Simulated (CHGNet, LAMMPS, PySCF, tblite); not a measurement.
# Rock-salt LiF, cohesive energy

Reference value: 4.46 eV/atom (measured, static lattice: zero-point vibration energy added; as tabulated in Mejia-Rodriguez and Trickey (2018), arXiv:1807.09216).

What do EIM, GFN1-xTB, CHGNet 0.3.0, PBE, Hartree–Fock, MP2, CCSD(T) give, and how far is each from the reference?


| level (code) | value (eV/atom) | cell (Å³/atom) | error (eV/atom) |
|---|---|---|---|
| EIM (LAMMPS) | 4.43 | 8.11 | -0.03 |
| GFN1-xTB (tblite) | 4.18 | 8.91 | -0.28 |
| CHGNet 0.3.0 | 4.14 | 8.56 | -0.32 |
| PBE (PySCF) | 4.32 ± 0.04 | 8.40 | -0.14 |
| Hartree–Fock (PySCF) | 3.38 ± 0.05 | 7.89 | -1.08 |
| MP2 (PySCF) | 4.58 ± 0.1 | 8.20 | +0.12 |
| CCSD(T) (PySCF) | 4.47 ± 0.1 | 8.08 | +0.01 |

Leaving aside GFN1-xTB (doubt noted below), CHGNet 0.3.0 (doubt noted below): Once the reference is moved by up to 0.04 eV/atom (a margin picked here for doubts on the reference and the settings) and values within 0.03 eV/atom count as equal, the nearest can be CCSD(T) (+0.01 eV/atom) or EIM (-0.03 eV/atom). Among them Hartree–Fock (-1.08 eV/atom) misses by most. This ranking leaves out the bars on the computed values: within its bar, MP2 can be the nearest too, so these rows don't settle whether CCSD(T) or MP2 is closer. Within 0.5 eV/atom: EIM, PBE, MP2, CCSD(T).

A ± on a computed value is a rough bar: the spread of its extrapolation, a floor set from checks against published values, or a statistical error. GFN1-xTB: the free atoms are run in the same model without spin. GFN1-xTB: the method was fitted mainly to molecules. GFN1-xTB: the run uses a supercell at the zone centre in place of a k mesh. CHGNet 0.3.0: free atoms can lie outside what these potentials were trained on. CHGNet 0.3.0: the energies of CHGNet 0.3.0 can hold anion corrections fitted to measured formation enthalpies. Each level is taken at its own relaxed cell.

Empirical potentials (EIM) are fitted to chosen data: where that held the value shown, agreement is built in, and what lay outside the fit can be far off. Machine-learned potentials (CHGNet 0.3.0) are trained on DFT data: a solid inside that data is no test of them.

Differences are worked out from the printed values.
